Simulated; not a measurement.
With DFT-r²SCAN with PAW potentials, ZrS3 in the monoclinic phase (P2_1/m; Zr on 2e, S on 2e, S on 2e, S on 2e) relaxes to a = 5.185 Å, b = 3.650 Å, c = 9.247 Å, β = 97.4°. Its formation energy from the elements is -1.42 eV/atom, with no fitted shifts.

It is gapped at this level: 1.49 eV (indirect).

Measured, for comparison: gap (eV) 1.91 [measured, cited; temperature not stated; phase assumed; as given in Joshua O Island, Aday J Molina-Mendoza, Mariam Barawi et al., 2D Materials (2017), arXiv:1702.01865] against 1.49 (no spin–orbit coupling). The calculation is for a static lattice.

The first step of the workflow began from a Materials Project structure, measured or hypothetical; the Crystallography Open Database copy checked does not list it. Whether it is the stable phase at ambient conditions was not checked. Symmetry was held in the r²SCAN relaxation; its stability against distortions is not shown here. No spin polarisation was allowed. A crystal of weakly bound layers computed without a dispersion correction: the cell and the soft elastic constants depend strongly on that. The references are the lowest solids computed at this level, not always the standard phases. Spin–orbit coupling is left out wherever it is not named.

Potentials: the earlier of the program's two PAW sets. The files were generated under PBE; for other functionals the program regenerates the frozen cores, and for LDA and PBEsol the local potential too.
